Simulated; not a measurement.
# AlH3F (doublet): B3LYP, CAM-B3LYP, wB97M-V over a scan of the distance Al1–H4 along a hydrogen transfer, cc-pVDZ

How well do these functionals follow the top wave-function level for AlH3F (doublet) over a scan of the distance Al1–H4 along a hydrogen transfer?

The runs use an electronic-structure code, Gaussian basis; cc-pVDZ, all electrons in the functionals.

Plan: B3LYP, CAM-B3LYP, wB97M-V, at 1.475 Å; 1.586 Å; 1.632 Å; 1.677 Å; 1.723 Å; 1.769 Å; 1.815 Å; 1.860 Å; 1.906 Å.

19 further runs of the same task are left out: 9 for a known fault of the program, 8 that didn't finish, 2 set aside as unsound or not needed.

### Step 1. What is computed

The geometry derives from fragments relaxed apart (PBE0/def2-TZVP) and kept rigid, so it is no stationary point. A hydrogen atom is moved between rigid fragments.

5 atoms, charge 0, spin multiplicity 2.

Atoms are counted from 1 here; the program's logs count them from 0.

Bond lengths: Al1–H2 1.586 Å, Al1–H3 1.586 Å, Al1–H4 1.586 Å. Angles: H2–Al1–H3 120.0°, H2–Al1–H4 120.0°, H3–Al1–H4 120.0°.

No dispersion term is added; wB97M-V holds VV10 nonlocal correlation. B3LYP takes the VWN-RPA correlation.

The geometry shown and the zero of energy belong to the point 1.586 Å. The yardstick, UCCSDT(Q), and other wave-function levels (R restricted, U unrestricted, valence and pair active spaces) come from earlier runs.

### Step 2. B3LYP, 1.475 Å

The input, in.yaml:

```yaml
crystal:
  periodic: [false, false, false]
  atoms:
    - {symbol: Al, position_ang: [-1.085586, 0.000000, 0.000000]}
    - {symbol: H, position_ang: [-1.878510, 1.373384, 0.000000]}
    - {symbol: H, position_ang: [-1.878510, -1.373384, 0.000000]}
    - {symbol: H, position_ang: [0.389414, 0.000000, 0.000000]}
    - {symbol: F, position_ang: [1.720414, 0.000000, 0.000000]}
basis:
  gaussian: {orbitals: cc-pVDZ}
magnetization: {spin_polarized: true, initial_magnetization: 1}
hamiltonian: {xc: {name: B3LYP}}
```

Run with:

```
$ dft run in.yaml --threads 1 --pin off --events-out ev --progress --plain --max-ram 2393MiB
```

Standard output (excerpt; [...] marks lines left out):

```text
Functional definition: B3LYP
  name "B3LYP"
  cite "Stephens, Devlin, Chabalowski & Frisch, J. Phys. Chem. 98, 11623 (1994) doi:10.1021/j100096a001"
  cite "Becke, Phys. Rev. A 38, 3098 (1988) doi:10.1103/PhysRevA.38.3098"
  cite "Lee, Yang & Parr, Phys. Rev. B 37, 785 (1988) doi:10.1103/PhysRevB.37.785"
  cite "Vosko, Wilk & Nusair, Can. J. Phys. 58, 1200 (1980) doi:10.1139/p80-159"
[...]
435 factors; integrals over basis functions are off by at most 1.1e-3 eV
[...]
mean field -9359.93527973 eV, -343.9712771380 hartree, gradient 5.5e-5 eV, S^2 0.753900; 0 other end points of the search recorded, 0 dependent functions left out
reference -9359.93549757 eV, -343.9712851435 hartree; 13, 12 occupied and 34, 35 virtual orbitals, 435 factors
Total energy: -9359.93549757 eV, -343.9712851435 hartree
```

It took 1.5 s on 1 thread of Arm Neoverse V1, shared host.

From the report: ⟨S²⟩ of the determinant 0.754 (pure doublet: 0.75).

### Step 3. B3LYP, 1.586 Å

The input, in.yaml:

```yaml
crystal:
  periodic: [false, false, false]
  atoms:
    - {symbol: Al, position_ang: [-1.087866, 0.000000, 0.000000]}
    - {symbol: H, position_ang: [-1.880790, 1.373384, 0.000000]}
    - {symbol: H, position_ang: [-1.880790, -1.373384, 0.000000]}
    - {symbol: H, position_ang: [0.497982, 0.000000, 0.000000]}
    - {symbol: F, position_ang: [1.718134, 0.000000, 0.000000]}
basis:
  gaussian: {orbitals: cc-pVDZ}
magnetization: {spin_polarized: true, initial_magnetization: 1}
hamiltonian: {xc: {name: B3LYP}}
```

The command is unchanged.

Standard output (excerpt; [...] marks lines left out):

```text
Functional definition: B3LYP
  name "B3LYP"
  cite "Stephens, Devlin, Chabalowski & Frisch, J. Phys. Chem. 98, 11623 (1994) doi:10.1021/j100096a001"
  cite "Becke, Phys. Rev. A 38, 3098 (1988) doi:10.1103/PhysRevA.38.3098"
  cite "Lee, Yang & Parr, Phys. Rev. B 37, 785 (1988) doi:10.1103/PhysRevB.37.785"
  cite "Vosko, Wilk & Nusair, Can. J. Phys. 58, 1200 (1980) doi:10.1139/p80-159"
[...]
435 factors; integrals over basis functions are off by at most 1.4e-3 eV
[...]
mean field -9360.32070683 eV, -343.9854413229 hartree, gradient 3.7e-5 eV, S^2 0.753877; 0 other end points of the search recorded, 0 dependent functions left out
reference -9360.32092655 eV, -343.9854493973 hartree; 13, 12 occupied and 34, 35 virtual orbitals, 435 factors
Total energy: -9360.32092655 eV, -343.9854493973 hartree
```

It took 1.4 s on 1 thread of Arm Neoverse V1, shared host.

From the report: ⟨S²⟩ of the determinant 0.754 (pure doublet: 0.75).

### Step 4. B3LYP, 1.632 Å

The input, in.yaml:

```yaml
crystal:
  periodic: [false, false, false]
  atoms:
    - {symbol: Al, position_ang: [-1.088815, 0.000000, 0.000000]}
    - {symbol: H, position_ang: [-1.881739, 1.373384, 0.000000]}
    - {symbol: H, position_ang: [-1.881739, -1.373384, 0.000000]}
    - {symbol: H, position_ang: [0.543185, 0.000000, 0.000000]}
    - {symbol: F, position_ang: [1.717185, 0.000000, 0.000000]}
basis:
  gaussian: {orbitals: cc-pVDZ}
magnetization: {spin_polarized: true, initial_magnetization: 1}
hamiltonian: {xc: {name: B3LYP}}
```

Same command.

Standard output (excerpt; [...] marks lines left out):

```text
Functional definition: B3LYP
  name "B3LYP"
  cite "Stephens, Devlin, Chabalowski & Frisch, J. Phys. Chem. 98, 11623 (1994) doi:10.1021/j100096a001"
  cite "Becke, Phys. Rev. A 38, 3098 (1988) doi:10.1103/PhysRevA.38.3098"
  cite "Lee, Yang & Parr, Phys. Rev. B 37, 785 (1988) doi:10.1103/PhysRevB.37.785"
  cite "Vosko, Wilk & Nusair, Can. J. Phys. 58, 1200 (1980) doi:10.1139/p80-159"
[...]
435 factors; integrals over basis functions are off by at most 1.6e-3 eV
[...]
mean field -9360.46462140 eV, -343.9907300858 hartree, gradient 3.1e-5 eV, S^2 0.753618; 0 other end points of the search recorded, 0 dependent functions left out
reference -9360.46484224 eV, -343.9907382015 hartree; 13, 12 occupied and 34, 35 virtual orbitals, 435 factors
Total energy: -9360.46484224 eV, -343.9907382015 hartree
```

Wall time 1.4 s (1 thread of Arm Neoverse V1, shared host).

From the report: ⟨S²⟩ of the determinant 0.754 (pure doublet: 0.75).

From 1.586 Å: -13.9 kJ/mol.

### Step 5. B3LYP, 1.677 Å

The input, in.yaml:

```yaml
crystal:
  periodic: [false, false, false]
  atoms:
    - {symbol: Al, position_ang: [-1.089741, 0.000000, 0.000000]}
    - {symbol: H, position_ang: [-1.882664, 1.373384, 0.000000]}
    - {symbol: H, position_ang: [-1.882664, -1.373384, 0.000000]}
    - {symbol: H, position_ang: [0.587259, 0.000000, 0.000000]}
    - {symbol: F, position_ang: [1.716259, 0.000000, 0.000000]}
basis:
  gaussian: {orbitals: cc-pVDZ}
magnetization: {spin_polarized: true, initial_magnetization: 1}
hamiltonian: {xc: {name: B3LYP}}
```

Same command.

Standard output (excerpt; [...] marks lines left out):

```text
Functional definition: B3LYP
  name "B3LYP"
  cite "Stephens, Devlin, Chabalowski & Frisch, J. Phys. Chem. 98, 11623 (1994) doi:10.1021/j100096a001"
  cite "Becke, Phys. Rev. A 38, 3098 (1988) doi:10.1103/PhysRevA.38.3098"
  cite "Lee, Yang & Parr, Phys. Rev. B 37, 785 (1988) doi:10.1103/PhysRevB.37.785"
  cite "Vosko, Wilk & Nusair, Can. J. Phys. 58, 1200 (1980) doi:10.1139/p80-159"
[...]
436 factors; integrals over basis functions are off by at most 1.8e-3 eV
[...]
mean field -9360.59977026 eV, -343.9956967147 hartree, gradient 3.5e-5 eV, S^2 0.753260; 0 other end points of the search recorded, 0 dependent functions left out
reference -9360.59999231 eV, -343.9957048747 hartree; 13, 12 occupied and 34, 35 virtual orbitals, 436 factors
Total energy: -9360.59999231 eV, -343.9957048747 hartree
```

Wall time 1.5 s (1 thread of Arm Neoverse V1, shared host).

From the report: ⟨S²⟩ of the determinant 0.753 (pure doublet: 0.75).

From 1.586 Å: -26.9 kJ/mol.

### Step 6. B3LYP, 1.723 Å

The input, in.yaml:

```yaml
crystal:
  periodic: [false, false, false]
  atoms:
    - {symbol: Al, position_ang: [-1.090687, 0.000000, 0.000000]}
    - {symbol: H, position_ang: [-1.883611, 1.373384, 0.000000]}
    - {symbol: H, position_ang: [-1.883611, -1.373384, 0.000000]}
    - {symbol: H, position_ang: [0.632313, 0.000000, 0.000000]}
    - {symbol: F, position_ang: [1.715313, 0.000000, 0.000000]}
basis:
  gaussian: {orbitals: cc-pVDZ}
magnetization: {spin_polarized: true, initial_magnetization: 1}
hamiltonian: {xc: {name: B3LYP}}
```

Launched as before.

Standard output (excerpt; [...] marks lines left out):

```text
Functional definition: B3LYP
  name "B3LYP"
  cite "Stephens, Devlin, Chabalowski & Frisch, J. Phys. Chem. 98, 11623 (1994) doi:10.1021/j100096a001"
  cite "Becke, Phys. Rev. A 38, 3098 (1988) doi:10.1103/PhysRevA.38.3098"
  cite "Lee, Yang & Parr, Phys. Rev. B 37, 785 (1988) doi:10.1103/PhysRevB.37.785"
  cite "Vosko, Wilk & Nusair, Can. J. Phys. 58, 1200 (1980) doi:10.1139/p80-159"
[...]
437 factors; integrals over basis functions are off by at most 1.9e-3 eV
[...]
mean field -9360.72974289 eV, -344.0004731207 hartree, gradient 7.3e-5 eV, S^2 0.752860; 0 other end points of the search recorded, 0 dependent functions left out
reference -9360.72996619 eV, -344.0004813270 hartree; 13, 12 occupied and 34, 35 virtual orbitals, 437 factors
Total energy: -9360.72996619 eV, -344.0004813270 hartree
```

Run time: 1.5 s. Hardware: 1 thread of Arm Neoverse V1, shared host.

From the report: ⟨S²⟩ of the determinant 0.753 (pure doublet: 0.75).

From 1.586 Å: -39.5 kJ/mol.

### Step 7. B3LYP, 1.769 Å

The input, in.yaml:

```yaml
crystal:
  periodic: [false, false, false]
  atoms:
    - {symbol: Al, position_ang: [-1.091633, 0.000000, 0.000000]}
    - {symbol: H, position_ang: [-1.884557, 1.373384, 0.000000]}
    - {symbol: H, position_ang: [-1.884557, -1.373384, 0.000000]}
    - {symbol: H, position_ang: [0.677367, 0.000000, 0.000000]}
    - {symbol: F, position_ang: [1.714367, 0.000000, 0.000000]}
basis:
  gaussian: {orbitals: cc-pVDZ}
magnetization: {spin_polarized: true, initial_magnetization: 1}
hamiltonian: {xc: {name: B3LYP}}
```

Launched as before.

Standard output (excerpt; [...] marks lines left out):

```text
Functional definition: B3LYP
  name "B3LYP"
  cite "Stephens, Devlin, Chabalowski & Frisch, J. Phys. Chem. 98, 11623 (1994) doi:10.1021/j100096a001"
  cite "Becke, Phys. Rev. A 38, 3098 (1988) doi:10.1103/PhysRevA.38.3098"
  cite "Lee, Yang & Parr, Phys. Rev. B 37, 785 (1988) doi:10.1103/PhysRevB.37.785"
  cite "Vosko, Wilk & Nusair, Can. J. Phys. 58, 1200 (1980) doi:10.1139/p80-159"
[...]
437 factors; integrals over basis functions are off by at most 1.9e-3 eV
[...]
mean field -9360.84301768 eV, -344.0046358926 hartree, gradient 5.7e-5 eV, S^2 0.752494; 0 other end points of the search recorded, 0 dependent functions left out
reference -9360.84324218 eV, -344.0046441426 hartree; 13, 12 occupied and 34, 35 virtual orbitals, 437 factors
Total energy: -9360.84324218 eV, -344.0046441426 hartree
```

It took 1.4 s on 1 thread of Arm Neoverse V1, shared host.

From the report: ⟨S²⟩ of the determinant 0.752 (pure doublet: 0.75).

From 1.586 Å: -50.4 kJ/mol.

### Step 8. B3LYP, 1.815 Å

The input, in.yaml:

```yaml
crystal:
  periodic: [false, false, false]
  atoms:
    - {symbol: Al, position_ang: [-1.092579, 0.000000, 0.000000]}
    - {symbol: H, position_ang: [-1.885503, 1.373384, 0.000000]}
    - {symbol: H, position_ang: [-1.885503, -1.373384, 0.000000]}
    - {symbol: H, position_ang: [0.722421, 0.000000, 0.000000]}
    - {symbol: F, position_ang: [1.713421, 0.000000, 0.000000]}
basis:
  gaussian: {orbitals: cc-pVDZ}
magnetization: {spin_polarized: true, initial_magnetization: 1}
hamiltonian: {xc: {name: B3LYP}}
```

The command is unchanged.

Standard output (excerpt; [...] marks lines left out):

```text
Functional definition: B3LYP
  name "B3LYP"
  cite "Stephens, Devlin, Chabalowski & Frisch, J. Phys. Chem. 98, 11623 (1994) doi:10.1021/j100096a001"
  cite "Becke, Phys. Rev. A 38, 3098 (1988) doi:10.1103/PhysRevA.38.3098"
  cite "Lee, Yang & Parr, Phys. Rev. B 37, 785 (1988) doi:10.1103/PhysRevB.37.785"
  cite "Vosko, Wilk & Nusair, Can. J. Phys. 58, 1200 (1980) doi:10.1139/p80-159"
[...]
437 factors; integrals over basis functions are off by at most 1.8e-3 eV
[...]
mean field -9360.92463471 eV, -344.0076352629 hartree, gradient 4.6e-5 eV, S^2 0.752207; 0 other end points of the search recorded, 0 dependent functions left out
reference -9360.92486025 eV, -344.0076435514 hartree; 13, 12 occupied and 34, 35 virtual orbitals, 437 factors
Total energy: -9360.92486025 eV, -344.0076435514 hartree
```

Run time: 1.5 s. Hardware: 1 thread of Arm Neoverse V1, shared host.

From the report: ⟨S²⟩ of the determinant 0.752 (pure doublet: 0.75).

From 1.586 Å: -58.3 kJ/mol.

### Step 9. B3LYP, 1.860 Å

The input, in.yaml:

```yaml
crystal:
  periodic: [false, false, false]
  atoms:
    - {symbol: Al, position_ang: [-1.093505, 0.000000, 0.000000]}
    - {symbol: H, position_ang: [-1.886428, 1.373384, 0.000000]}
    - {symbol: H, position_ang: [-1.886428, -1.373384, 0.000000]}
    - {symbol: H, position_ang: [0.766495, 0.000000, 0.000000]}
    - {symbol: F, position_ang: [1.712495, 0.000000, 0.000000]}
basis:
  gaussian: {orbitals: cc-pVDZ}
magnetization: {spin_polarized: true, initial_magnetization: 1}
hamiltonian: {xc: {name: B3LYP}}
```

Launched as before.

Standard output (excerpt; [...] marks lines left out):

```text
Functional definition: B3LYP
  name "B3LYP"
  cite "Stephens, Devlin, Chabalowski & Frisch, J. Phys. Chem. 98, 11623 (1994) doi:10.1021/j100096a001"
  cite "Becke, Phys. Rev. A 38, 3098 (1988) doi:10.1103/PhysRevA.38.3098"
  cite "Lee, Yang & Parr, Phys. Rev. B 37, 785 (1988) doi:10.1103/PhysRevB.37.785"
  cite "Vosko, Wilk & Nusair, Can. J. Phys. 58, 1200 (1980) doi:10.1139/p80-159"
[...]
437 factors; integrals over basis functions are off by at most 1.6e-3 eV
[...]
mean field -9360.95206715 eV, -344.0086433867 hartree, gradient 4.0e-5 eV, S^2 0.752009; 0 other end points of the search recorded, 0 dependent functions left out
reference -9360.95229355 eV, -344.0086517068 hartree; 13, 12 occupied and 34, 35 virtual orbitals, 437 factors
Total energy: -9360.95229355 eV, -344.0086517068 hartree
```

Wall time 1.7 s (1 thread of Arm Neoverse V1, shared host).

From the report: ⟨S²⟩ of the determinant 0.752 (pure doublet: 0.75).

From 1.586 Å: -60.9 kJ/mol.

### Step 10. B3LYP, 1.906 Å

The input, in.yaml:

```yaml
crystal:
  periodic: [false, false, false]
  atoms:
    - {symbol: Al, position_ang: [-1.094451, 0.000000, 0.000000]}
    - {symbol: H, position_ang: [-1.887375, 1.373384, 0.000000]}
    - {symbol: H, position_ang: [-1.887375, -1.373384, 0.000000]}
    - {symbol: H, position_ang: [0.811549, 0.000000, 0.000000]}
    - {symbol: F, position_ang: [1.711549, 0.000000, 0.000000]}
basis:
  gaussian: {orbitals: cc-pVDZ}
magnetization: {spin_polarized: true, initial_magnetization: 1}
hamiltonian: {xc: {name: B3LYP}}
```

Launched as before.

Standard output (excerpt; [...] marks lines left out):

```text
Functional definition: B3LYP
  name "B3LYP"
  cite "Stephens, Devlin, Chabalowski & Frisch, J. Phys. Chem. 98, 11623 (1994) doi:10.1021/j100096a001"
  cite "Becke, Phys. Rev. A 38, 3098 (1988) doi:10.1103/PhysRevA.38.3098"
  cite "Lee, Yang & Parr, Phys. Rev. B 37, 785 (1988) doi:10.1103/PhysRevB.37.785"
  cite "Vosko, Wilk & Nusair, Can. J. Phys. 58, 1200 (1980) doi:10.1139/p80-159"
[...]
437 factors; integrals over basis functions are off by at most 1.3e-3 eV
[...]
mean field -9360.89486451 eV, -344.0065412285 hartree, gradient 3.9e-5 eV, S^2 0.751879; 0 other end points of the search recorded, 0 dependent functions left out
reference -9360.89509162 eV, -344.0065495745 hartree; 13, 12 occupied and 34, 35 virtual orbitals, 437 factors
Total energy: -9360.89509162 eV, -344.0065495745 hartree
```

Wall time 1.5 s (1 thread of Arm Neoverse V1, shared host).

From the report: ⟨S²⟩ of the determinant 0.752 (pure doublet: 0.75).

From 1.586 Å: -55.4 kJ/mol.

### Step 11. CAM-B3LYP, 1.475 Å

The input, in.yaml:

```yaml
crystal:
  periodic: [false, false, false]
  atoms:
    - {symbol: Al, position_ang: [-1.085586, 0.000000, 0.000000]}
    - {symbol: H, position_ang: [-1.878510, 1.373384, 0.000000]}
    - {symbol: H, position_ang: [-1.878510, -1.373384, 0.000000]}
    - {symbol: H, position_ang: [0.389414, 0.000000, 0.000000]}
    - {symbol: F, position_ang: [1.720414, 0.000000, 0.000000]}
basis:
  gaussian: {orbitals: cc-pVDZ}
magnetization: {spin_polarized: true, initial_magnetization: 1}
hamiltonian: {xc: {name: CAM-B3LYP}}
```

The command is unchanged.

Standard output (excerpt; [...] marks lines left out):

```text
Functional definition: CAM-B3LYP
  name "CAM-B3LYP"
  cite "Yanai, Tew & Handy, Chem. Phys. Lett. 393, 51 (2004) doi:10.1016/j.cplett.2004.06.011"
  cite "Iikura, Tsuneda, Yanai & Hirao, J. Chem. Phys. 115, 3540 (2001) doi:10.1063/1.1383587"
  cite "Becke, Phys. Rev. A 38, 3098 (1988) doi:10.1103/PhysRevA.38.3098"
  cite "Lee, Yang & Parr, Phys. Rev. B 37, 785 (1988) doi:10.1103/PhysRevB.37.785"
[...]
435 factors; integrals over basis functions are off by at most 1.1e-3 eV
168 factors; integrals over basis functions are off by at most 1.3e-5 eV
[...]
mean field -9358.47967891 eV, -343.9177847945 hartree, gradient 4.0e-5 eV, S^2 0.755504; 0 other end points of the search recorded, 0 dependent functions left out
reference -9358.47978498 eV, -343.9177886925 hartree; 13, 12 occupied and 34, 35 virtual orbitals, 435 factors
Total energy: -9358.47978498 eV, -343.9177886925 hartree
```

Run time: 1.9 s. Hardware: 1 thread of Arm Neoverse V1, shared host.

From the report: ⟨S²⟩ of the determinant 0.756 (pure doublet: 0.75).

### Step 12. CAM-B3LYP, 1.586 Å

The input, in.yaml:

```yaml
crystal:
  periodic: [false, false, false]
  atoms:
    - {symbol: Al, position_ang: [-1.087866, 0.000000, 0.000000]}
    - {symbol: H, position_ang: [-1.880790, 1.373384, 0.000000]}
    - {symbol: H, position_ang: [-1.880790, -1.373384, 0.000000]}
    - {symbol: H, position_ang: [0.497982, 0.000000, 0.000000]}
    - {symbol: F, position_ang: [1.718134, 0.000000, 0.000000]}
basis:
  gaussian: {orbitals: cc-pVDZ}
magnetization: {spin_polarized: true, initial_magnetization: 1}
hamiltonian: {xc: {name: CAM-B3LYP}}
```

The command is unchanged.

Standard output (excerpt; [...] marks lines left out):

```text
Functional definition: CAM-B3LYP
  name "CAM-B3LYP"
  cite "Yanai, Tew & Handy, Chem. Phys. Lett. 393, 51 (2004) doi:10.1016/j.cplett.2004.06.011"
  cite "Iikura, Tsuneda, Yanai & Hirao, J. Chem. Phys. 115, 3540 (2001) doi:10.1063/1.1383587"
  cite "Becke, Phys. Rev. A 38, 3098 (1988) doi:10.1103/PhysRevA.38.3098"
  cite "Lee, Yang & Parr, Phys. Rev. B 37, 785 (1988) doi:10.1103/PhysRevB.37.785"
[...]
435 factors; integrals over basis functions are off by at most 1.4e-3 eV
168 factors; integrals over basis functions are off by at most 1.3e-5 eV
[...]
mean field -9358.87567554 eV, -343.9323374024 hartree, gradient 4.3e-5 eV, S^2 0.755712; 0 other end points of the search recorded, 0 dependent functions left out
reference -9358.87578230 eV, -343.9323413257 hartree; 13, 12 occupied and 34, 35 virtual orbitals, 435 factors
Total energy: -9358.87578230 eV, -343.9323413257 hartree
```

Run time: 1.8 s. Hardware: 1 thread of Arm Neoverse V1, shared host.

From the report: ⟨S²⟩ of the determinant 0.756 (pure doublet: 0.75).

### Step 13. CAM-B3LYP, 1.632 Å

The input, in.yaml:

```yaml
crystal:
  periodic: [false, false, false]
  atoms:
    - {symbol: Al, position_ang: [-1.088815, 0.000000, 0.000000]}
    - {symbol: H, position_ang: [-1.881739, 1.373384, 0.000000]}
    - {symbol: H, position_ang: [-1.881739, -1.373384, 0.000000]}
    - {symbol: H, position_ang: [0.543185, 0.000000, 0.000000]}
    - {symbol: F, position_ang: [1.717185, 0.000000, 0.000000]}
basis:
  gaussian: {orbitals: cc-pVDZ}
magnetization: {spin_polarized: true, initial_magnetization: 1}
hamiltonian: {xc: {name: CAM-B3LYP}}
```

The command is unchanged.

Standard output (excerpt; [...] marks lines left out):

```text
Functional definition: CAM-B3LYP
  name "CAM-B3LYP"
  cite "Yanai, Tew & Handy, Chem. Phys. Lett. 393, 51 (2004) doi:10.1016/j.cplett.2004.06.011"
  cite "Iikura, Tsuneda, Yanai & Hirao, J. Chem. Phys. 115, 3540 (2001) doi:10.1063/1.1383587"
  cite "Becke, Phys. Rev. A 38, 3098 (1988) doi:10.1103/PhysRevA.38.3098"
  cite "Lee, Yang & Parr, Phys. Rev. B 37, 785 (1988) doi:10.1103/PhysRevB.37.785"
[...]
435 factors; integrals over basis functions are off by at most 1.6e-3 eV
168 factors; integrals over basis functions are off by at most 1.3e-5 eV
[...]
mean field -9359.02626862 eV, -343.9378715958 hartree, gradient 4.1e-5 eV, S^2 0.755388; 0 other end points of the search recorded, 0 dependent functions left out
reference -9359.02637583 eV, -343.9378755359 hartree; 13, 12 occupied and 34, 35 virtual orbitals, 435 factors
Total energy: -9359.02637583 eV, -343.9378755359 hartree
```

It took 1.7 s on 1 thread of Arm Neoverse V1, shared host.

From the report: ⟨S²⟩ of the determinant 0.755 (pure doublet: 0.75).

From 1.586 Å: -14.5 kJ/mol.

### Step 14. CAM-B3LYP, 1.677 Å

The input, in.yaml:

```yaml
crystal:
  periodic: [false, false, false]
  atoms:
    - {symbol: Al, position_ang: [-1.089741, 0.000000, 0.000000]}
    - {symbol: H, position_ang: [-1.882664, 1.373384, 0.000000]}
    - {symbol: H, position_ang: [-1.882664, -1.373384, 0.000000]}
    - {symbol: H, position_ang: [0.587259, 0.000000, 0.000000]}
    - {symbol: F, position_ang: [1.716259, 0.000000, 0.000000]}
basis:
  gaussian: {orbitals: cc-pVDZ}
magnetization: {spin_polarized: true, initial_magnetization: 1}
hamiltonian: {xc: {name: CAM-B3LYP}}
```

Launched as before.

Standard output (excerpt; [...] marks lines left out):

```text
Functional definition: CAM-B3LYP
  name "CAM-B3LYP"
  cite "Yanai, Tew & Handy, Chem. Phys. Lett. 393, 51 (2004) doi:10.1016/j.cplett.2004.06.011"
  cite "Iikura, Tsuneda, Yanai & Hirao, J. Chem. Phys. 115, 3540 (2001) doi:10.1063/1.1383587"
  cite "Becke, Phys. Rev. A 38, 3098 (1988) doi:10.1103/PhysRevA.38.3098"
  cite "Lee, Yang & Parr, Phys. Rev. B 37, 785 (1988) doi:10.1103/PhysRevB.37.785"
[...]
436 factors; integrals over basis functions are off by at most 1.8e-3 eV
168 factors; integrals over basis functions are off by at most 1.6e-5 eV
[...]
mean field -9359.16912245 eV, -343.9431213773 hartree, gradient 3.5e-5 eV, S^2 0.754886; 0 other end points of the search recorded, 0 dependent functions left out
reference -9359.16923018 eV, -343.9431253364 hartree; 13, 12 occupied and 34, 35 virtual orbitals, 436 factors
Total energy: -9359.16923018 eV, -343.9431253364 hartree
```

Wall time 1.8 s (1 thread of Arm Neoverse V1, shared host).

From the report: ⟨S²⟩ of the determinant 0.755 (pure doublet: 0.75).

From 1.586 Å: -28.3 kJ/mol.

(Continued in part 2 of 3.)
